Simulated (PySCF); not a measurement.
# C3H6 (triplet): electronic structure in real space

For C3H6 (triplet), the scripts below measure its response to a uniform field, analyse its density (charges, bond critical points, surface potential) and see where an electron leaves and enters.

Program: PySCF 2.14.0. Level of theory: levels as typed in each script, gas phase, geometry from GFN2-xTB. These are calculated values, not measurements.

## (1) Starting geometry

SMILES `[CH2]C[CH2]`, 9 atoms, charge 0, spin multiplicity 3.

Bond lengths: C1–C2 1.476 Å, C1–H4 1.073 Å, C1–H5 1.071 Å, C2–C3 1.476 Å, C2–H6 1.108 Å, C2–H7 1.111 Å, C3–H8 1.073 Å, C3–H9 1.071 Å. Angles: C2–C1–H4 120.2°, C2–C1–H5 120.7°, H4–C1–H5 118.8°, C1–C2–C3 113.6°, C1–C2–H6 109.5°, C1–C2–H7 110.4°, C3–C2–H6 110.5°, C3–C2–H7 109.3°, H6–C2–H7 103.1°, C2–C3–H8 120.2°, C2–C3–H9 120.7°, H8–C3–H9 118.8°.

As a file:

```xyz
9
charge 0, multiplicity 3
C    -1.2349    0.2794    0.0030
C     0.0000   -0.5294   -0.0008
C     1.2350    0.2794   -0.0026
H    -2.1884   -0.1919   -0.1364
H    -1.2043    1.3234    0.2405
H    -0.0134   -1.2202   -0.8676
H     0.0134   -1.2191    0.8698
H     2.1884   -0.1917    0.1374
H     1.2044    1.3231   -0.2414
```

## (2) Response to an electric field (LDA (SVWN)/aug-cc-pvdz)

The input, input.py:

```python
import numpy as np
from pyscf import gto, scf, dft
from pyscf.scf import atom_ks, atom_hf
from scipy.linalg import block_diag

def solve(mol, dm0=None, hcore=None):
    mf = (dft.UKS if mol.spin else dft.RKS)(mol, xc='svwn')
    mf.grids.level = 3
    mf = mf.density_fit(auxbasis='def2-universal-jkfit')
    mf.conv_tol, mf.max_cycle = 1e-8, 80
    if hcore is not None:
        mf.get_hcore = lambda *args: hcore
    mf.kernel(dm0)
    if not mf.converged:
        mf = mf.newton().run(mf.mo_coeff, mf.mo_occ, max_cycle=30)
    assert mf.converged, 'SCF not converged'
    return mf

mol = gto.M(atom='''
C     -1.23495     0.27942     0.00303
C     -0.00001    -0.52945    -0.00077
C      1.23496     0.27941    -0.00264
H     -2.18839    -0.19189    -0.13644
H     -1.20434     1.32344     0.24053
H     -0.01337    -1.22019    -0.86760
H      0.01337    -1.21912     0.86984
H      2.18839    -0.19173     0.13740
H      1.20435     1.32314    -0.24144
''', basis='aug-cc-pvdz', charge=0, spin=2, verbose=4)
field = np.array([-0.01, -0.0, -0.0])  # atomic units
mol.set_common_orig(mol.atom_charges() @ mol.atom_coords() / mol.atom_charges().sum())
mf = solve(mol)
out = dict(dm0=mf.make_rdm1(), d0=mf.dip_moment(unit='AU'), e0=mf.e_tot)
for name, sign in (('p', 1), ('m', -1)):
    h = mf.get_hcore() + sign * np.einsum('x,xij->ij', field, mol.intor('int1e_r'))
    mi = solve(mol, mf.make_rdm1(), h)
    out.update({'dm' + name: mi.make_rdm1(), 'd' + name: mi.dip_moment(unit='AU'), 'e' + name: mi.e_tot})
# spherically averaged free atoms, for the promolecule
atm = atom_ks.get_atm_nrks(mol, xc='svwn')
pro = block_diag(*[(atm[a[0]][2] * atm[a[0]][3]) @ atm[a[0]][2].T for a in mol._atom])
np.savez('result.npz', pro=pro, **out)
```

Launch:

```
$ OMP_NUM_THREADS=1 python input.py
```

Output:

```text
[ENV] PYSCF_TMPDIR <dir>
[ENV] PYSCF_MAX_MEMORY 1375
[INPUT] verbose = 4
[INPUT] num. atoms = 9
[INPUT] num. electrons = 24
[INPUT] charge = 0
[INPUT] spin (= nelec alpha-beta = 2S) = 2
[INPUT] symmetry False subgroup None
[INPUT] Mole.unit = angstrom
[INPUT] Symbol           X                Y                Z      unit          X                Y                Z       unit  Magmom
[INPUT]  1 C     -1.234950000000   0.279420000000   0.003030000000 AA   -2.333717277532   0.528027273726   0.005725870157 Bohr   0.0
[INPUT]  2 C     -0.000010000000  -0.529450000000  -0.000770000000 AA   -0.000018897261  -1.000515496651  -0.001455089116 Bohr   0.0
[INPUT]  3 C      1.234960000000   0.279410000000  -0.002640000000 AA    2.333736174793   0.528008376465  -0.004988876969 Bohr   0.0
[INPUT]  4 H     -2.188390000000  -0.191890000000  -0.136440000000 AA   -4.135457753737  -0.362619546043  -0.257834232436 Bohr   0.0
[INPUT]  5 H     -1.204340000000   1.323440000000   0.240530000000 AA   -2.275872760859   2.500939142294   0.454535824742 Bohr   0.0
[INPUT]  6 H     -0.013370000000  -1.220190000000  -0.867600000000 AA   -0.025265638285  -2.305824919933  -1.639526385673 Bohr   0.0
[INPUT]  7 H      0.013370000000  -1.219120000000   0.869840000000 AA    0.025265638285  -2.303802912980   1.643759372192 Bohr   0.0
[INPUT]  8 H      2.188390000000  -0.191730000000   0.137400000000 AA    4.135457753737  -0.362317189863   0.259648369515 Bohr   0.0
[INPUT]  9 H      1.204350000000   1.323140000000  -0.241440000000 AA    2.275891658120   2.500372224457  -0.456255475515 Bohr   0.0

nuclear repulsion = 70.039527563367
number of shells = 54
number of NR pGTOs = 171
number of NR cGTOs = 123
basis = aug-cc-pvdz
ecp = {}

******** <class 'pyscf.df.df_jk.DFUKS'> ********
method = DFUKS
initial guess = minao
damping factor = 0
level_shift factor = 0
DIIS = <class 'pyscf.scf.diis.CDIIS'>
diis_start_cycle = 1
diis_space = 8
diis_damp = 0
SCF conv_tol = 1e-08
SCF conv_tol_grad = None
SCF max_cycles = 80
direct_scf = False
number electrons alpha = 13  beta = 11
XC library pyscf.dft.libxc version 7.0.0
    S. Lehtola, C. Steigemann, M. J.T. Oliveira, and M. A.L. Marques.,  SoftwareX 7, 1–5 (2018)
XC functionals = svwn
    P. A. M. Dirac.,  Math. Proc. Cambridge Philos. Soc. 26, 376 (1930)
    F. Bloch.,  Z. Phys. 57, 545 (1929)
    S. H. Vosko, L. Wilk, and M. Nusair.,  Can. J. Phys. 58, 1200 (1980)
radial grids:
    Treutler-Ahlrichs [JCP 102, 346 (1995); DOI:10.1063/1.469408] (M4) radial grids

becke partition: Becke, JCP 88, 2547 (1988); DOI:10.1063/1.454033
pruning grids: <function nwchem_prune at 0xfe38d2a63600>
grids dens level: 3
symmetrized grids: False
atomic radii adjust function: <function treutler_atomic_radii_adjust at 0xfe38d2a98540>
small_rho_cutoff = 0
Set gradient conv threshold to 0.0001
tot grids = 101208
init E= -116.675557444594
[... the frontier-level lines of each cycle are left out ...]


cycle= 1 E= -116.606367932049  delta_E= 0.0692  |g|= 0.284  |ddm|= 3.64
cycle= 2 E= -116.540986934186  delta_E= 0.0654  |g|= 0.443  |ddm|= 1.04
cycle= 3 E= -116.655312717851  delta_E= -0.114  |g|= 0.0208  |ddm|= 0.642
cycle= 4 E= -116.655545525804  delta_E= -0.000233  |g|= 0.00821  |ddm|= 0.0449
cycle= 5 E= -116.655577411507  delta_E= -3.19e-05  |g|= 0.00409  |ddm|= 0.0155
cycle= 6 E= -116.655585371546  delta_E= -7.96e-06  |g|= 0.000984  |ddm|= 0.00527
cycle= 7 E= -116.655585908681  delta_E= -5.37e-07  |g|= 0.000294  |ddm|= 0.00193
cycle= 8 E= -116.655585971212  delta_E= -6.25e-08  |g|= 3.56e-05  |ddm|= 0.000566
cycle= 9 E= -116.655585972209  delta_E= -9.98e-10  |g|= 4.64e-06  |ddm|= 9.09e-05
Extra cycle  E= -116.655585972222  delta_E= -1.27e-11  |g|= 3.56e-06  |ddm|= 1.98e-05
converged SCF energy = -116.655585972222  <S^2> = 2.0044815  2S+1 = 3.0029862
Dipole moment(X, Y, Z, A.U.):  0.00011, -0.20563, -0.00029

******** <class 'pyscf.df.df_jk.DFUKS'> ********
method = DFUKS
initial guess = minao
damping factor = 0
level_shift factor = 0
DIIS = <class 'pyscf.scf.diis.CDIIS'>
diis_start_cycle = 1
diis_space = 8
diis_damp = 0
SCF conv_tol = 1e-08
SCF conv_tol_grad = None
SCF max_cycles = 80
direct_scf = False
number electrons alpha = 13  beta = 11
XC library pyscf.dft.libxc version 7.0.0
    S. Lehtola, C. Steigemann, M. J.T. Oliveira, and M. A.L. Marques.,  SoftwareX 7, 1–5 (2018)
XC functionals = svwn
    P. A. M. Dirac.,  Math. Proc. Cambridge Philos. Soc. 26, 376 (1930)
    F. Bloch.,  Z. Phys. 57, 545 (1929)
    S. H. Vosko, L. Wilk, and M. Nusair.,  Can. J. Phys. 58, 1200 (1980)
radial grids:
    Treutler-Ahlrichs [JCP 102, 346 (1995); DOI:10.1063/1.469408] (M4) radial grids

becke partition: Becke, JCP 88, 2547 (1988); DOI:10.1063/1.454033
pruning grids: <function nwchem_prune at 0xfe38d2a63600>
grids dens level: 3
symmetrized grids: False
atomic radii adjust function: <function treutler_atomic_radii_adjust at 0xfe38d2a98540>
small_rho_cutoff = 0
Overwritten attributes  get_hcore  of <class 'pyscf.df.df_jk.DFUKS'>
Set gradient conv threshold to 0.0001
tot grids = 101208
init E= -116.655584862088
cycle= 1 E= -116.657321477129  delta_E= -0.00174  |g|= 0.028  |ddm|= 0.293
cycle= 2 E= -116.65714587279  delta_E= 0.000176  |g|= 0.0363  |ddm|= 0.121
cycle= 3 E= -116.657967322762  delta_E= -0.000821  |g|= 0.00689  |ddm|= 0.0588
cycle= 4 E= -116.657993508374  delta_E= -2.62e-05  |g|= 0.000522  |ddm|= 0.0117
cycle= 5 E= -116.657993638338  delta_E= -1.3e-07  |g|= 0.000258  |ddm|= 0.00123
cycle= 6 E= -116.657993674343  delta_E= -3.6e-08  |g|= 5.26e-05  |ddm|= 0.000466
cycle= 7 E= -116.657993676016  delta_E= -1.67e-09  |g|= 7.93e-06  |ddm|= 0.000101
Extra cycle  E= -116.657993676043  delta_E= -2.7e-11  |g|= 6.18e-06  |ddm|= 3.02e-05
converged SCF energy = -116.657993676043  <S^2> = 2.0044697  2S+1 = 3.0029783
Dipole moment(X, Y, Z, A.U.): -0.48354, -0.20562, -0.00337

******** <class 'pyscf.df.df_jk.DFUKS'> ********
method = DFUKS
initial guess = minao
damping factor = 0
level_shift factor = 0
DIIS = <class 'pyscf.scf.diis.CDIIS'>
diis_start_cycle = 1
diis_space = 8
diis_damp = 0
SCF conv_tol = 1e-08
SCF conv_tol_grad = None
SCF max_cycles = 80
direct_scf = False
number electrons alpha = 13  beta = 11
XC library pyscf.dft.libxc version 7.0.0
    S. Lehtola, C. Steigemann, M. J.T. Oliveira, and M. A.L. Marques.,  SoftwareX 7, 1–5 (2018)
XC functionals = svwn
    P. A. M. Dirac.,  Math. Proc. Cambridge Philos. Soc. 26, 376 (1930)
    F. Bloch.,  Z. Phys. 57, 545 (1929)
    S. H. Vosko, L. Wilk, and M. Nusair.,  Can. J. Phys. 58, 1200 (1980)
radial grids:
    Treutler-Ahlrichs [JCP 102, 346 (1995); DOI:10.1063/1.469408] (M4) radial grids

becke partition: Becke, JCP 88, 2547 (1988); DOI:10.1063/1.454033
pruning grids: <function nwchem_prune at 0xfe38d2a63600>
grids dens level: 3
symmetrized grids: False
atomic radii adjust function: <function treutler_atomic_radii_adjust at 0xfe38d2a98540>
small_rho_cutoff = 0
Set gradient conv threshold to 0.0001
tot grids = 101208
init E= -116.655587082354
cycle= 1 E= -116.657323688244  delta_E= -0.00174  |g|= 0.028  |ddm|= 0.293
cycle= 2 E= -116.6571480908  delta_E= 0.000176  |g|= 0.0363  |ddm|= 0.121
cycle= 3 E= -116.657969481109  delta_E= -0.000821  |g|= 0.00689  |ddm|= 0.0587
cycle= 4 E= -116.657995670797  delta_E= -2.62e-05  |g|= 0.000523  |ddm|= 0.0117
cycle= 5 E= -116.657995801333  delta_E= -1.31e-07  |g|= 0.000259  |ddm|= 0.00124
cycle= 6 E= -116.657995837621  delta_E= -3.63e-08  |g|= 5.24e-05  |ddm|= 0.000467
cycle= 7 E= -116.657995839288  delta_E= -1.67e-09  |g|= 7.91e-06  |ddm|= 0.000101
Extra cycle  E= -116.657995839315  delta_E= -2.61e-11  |g|= 6.15e-06  |ddm|= 3.02e-05
converged SCF energy = -116.657995839315  <S^2> = 2.0044695  2S+1 = 3.0029782
Dipole moment(X, Y, Z, A.U.):  0.48373, -0.20574,  0.00281
Spherically averaged atomic KS for {'H', 'C'}

******** <class 'pyscf.scf.atom_ks.AtomSphAverageRKS'> ********
method = AtomSphAverageRKS
initial guess = vsap
damping factor = 0
level_shift factor = 0
diis_start_cycle = 1
diis_space = 12
SCF conv_tol = 1e-09
SCF conv_tol_grad = None
SCF max_cycles = 50
direct_scf = True
direct_scf_tol = 1e-13
XC library pyscf.dft.libxc version 7.0.0
    S. Lehtola, C. Steigemann, M. J.T. Oliveira, and M. A.L. Marques.,  SoftwareX 7, 1–5 (2018)
XC functionals = svwn
    P. A. M. Dirac.,  Math. Proc. Cambridge Philos. Soc. 26, 376 (1930)
    F. Bloch.,  Z. Phys. 57, 545 (1929)
    S. H. Vosko, L. Wilk, and M. Nusair.,  Can. J. Phys. 58, 1200 (1980)
radial grids:
    Treutler-Ahlrichs [JCP 102, 346 (1995); DOI:10.1063/1.469408] (M4) radial grids

becke partition: Becke, JCP 88, 2547 (1988); DOI:10.1063/1.454033
pruning grids: <function nwchem_prune at 0xfe38d2a63600>
grids dens level: 3
symmetrized grids: False
atomic radii adjust function: <function treutler_atomic_radii_adjust at 0xfe38d2a98540>
User specified grid scheme (100, 434)
small_rho_cutoff = 0
Set gradient conv threshold to 3.16228e-05
tot grids = 24752
init E= 32.7153727933586
cycle= 1 E= 32.6708872984477  delta_E= -0.0445  |g|=    0  |ddm|= 0.722
cycle= 2 E= 32.6590696038783  delta_E= -0.0118  |g|=    0  |ddm|= 0.622
cycle= 3 E= 32.6240029968514  delta_E= -0.0351  |g|=    0  |ddm|= 0.304
cycle= 4 E= 32.6238756679605  delta_E= -0.000127  |g|=    0  |ddm|= 0.0537
cycle= 5 E= 32.6236232324974  delta_E= -0.000252  |g|=    0  |ddm|= 0.0273
cycle= 6 E= 32.6236220800691  delta_E= -1.15e-06  |g|=    0  |ddm|= 0.00515
cycle= 7 E= 32.6236198298963  delta_E= -2.25e-06  |g|=    0  |ddm|= 0.00258
cycle= 8 E= 32.6236198199702  delta_E= -9.93e-09  |g|=    0  |ddm|= 0.000478
cycle= 9 E= 32.6236198006395  delta_E= -1.93e-08  |g|=    0  |ddm|= 0.000239
cycle= 10 E= 32.6236198005542  delta_E= -8.53e-11  |g|=    0  |ddm|= 4.43e-05
Extra cycle  E= 32.6236198004975  delta_E= -5.67e-11  |g|=    0  |ddm|= 3.61e-05
Atomic HF for atom  C  converged. SCF energy = 32.6236198004975

******** <class 'pyscf.scf.atom_ks.AtomSphAverageRKS'> ********
method = AtomSphAverageRKS
initial guess = vsap
damping factor = 0
level_shift factor = 0
diis_start_cycle = 1
diis_space = 12
SCF conv_tol = 1e-09
SCF conv_tol_grad = None
SCF max_cycles = 50
direct_scf = True
direct_scf_tol = 1e-13
XC library pyscf.dft.libxc version 7.0.0
    S. Lehtola, C. Steigemann, M. J.T. Oliveira, and M. A.L. Marques.,  SoftwareX 7, 1–5 (2018)
XC functionals = svwn
    P. A. M. Dirac.,  Math. Proc. Cambridge Philos. Soc. 26, 376 (1930)
    F. Bloch.,  Z. Phys. 57, 545 (1929)
    S. H. Vosko, L. Wilk, and M. Nusair.,  Can. J. Phys. 58, 1200 (1980)
radial grids:
    Treutler-Ahlrichs [JCP 102, 346 (1995); DOI:10.1063/1.469408] (M4) radial grids

becke partition: Becke, JCP 88, 2547 (1988); DOI:10.1063/1.454033
pruning grids: <function nwchem_prune at 0xfe38d2a63600>
grids dens level: 3
symmetrized grids: False
atomic radii adjust function: <function treutler_atomic_radii_adjust at 0xfe38d2a98540>
User specified grid scheme (100, 434)
small_rho_cutoff = 0
Set gradient conv threshold to 3.16228e-05
tot grids = 26240
init E= 69.6145084269561
cycle= 1 E= 69.5953946399449  delta_E= -0.0191  |g|=    0  |ddm|= 0.333
cycle= 2 E= 69.5945430404996  delta_E= -0.000852  |g|=    0  |ddm|= 0.0664
cycle= 3 E= 69.594508968568  delta_E= -3.41e-05  |g|=    0  |ddm|= 0.0133
cycle= 4 E= 69.5945075862659  delta_E= -1.38e-06  |g|=    0  |ddm|= 0.00267
cycle= 5 E= 69.5945075303413  delta_E= -5.59e-08  |g|=    0  |ddm|= 0.000537
cycle= 6 E= 69.5945075280774  delta_E= -2.26e-09  |g|=    0  |ddm|= 0.000108
cycle= 7 E= 69.5945075279964  delta_E= -8.1e-11  |g|=    0  |ddm|= 1.1e-05
Extra cycle  E= 69.5945075279825  delta_E= -1.39e-11  |g|=    0  |ddm|= 8.47e-06
Atomic HF for atom  H  converged. SCF energy = 69.5945075279825
```

Wall time 30 s (1 thread of Arm Neoverse V2, shared host); peak memory 0.29 GiB.

The free atoms at the end serve only for the promolecule density; their printed energies are not used.

## (3) Analysis of result.npz

Change of the density in a field of 0.51 V/Å.

The induced dipole is 1.23 D (along the field); α along this axis, from the fields in both directions, is 48 bohr³ (7.2 Å³).

Electrons gather most on H8 (Hirshfeld charge changes by −0.025 e) and leave H4 most (+0.023 e); 0.100 electrons are displaced in all.

(Continued in part 2 of 3.)
